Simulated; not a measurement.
Cs (bcc (W type), space group No. 229) is relaxed with PBEsol in a plane-wave PAW code. What lattice parameters of the conventional cell result?

a = 6.011 Å.

Measured, for comparison: a (Å) 6.039 [static lattice; 0 K; as given in Gábor I. Csonka, John P. Perdew, Adrienn Ruzsinszky et al., Physical Review B (2009), arXiv:0903.4037] against 6.011. The calculation is for a static lattice.

Space group Im-3m (bcc (W type)). The cell was relaxed with PBEsol under the symmetry of its start. Spin–orbit coupling is left out wherever it is not named.

Potentials: the later of the program's two PAW sets.
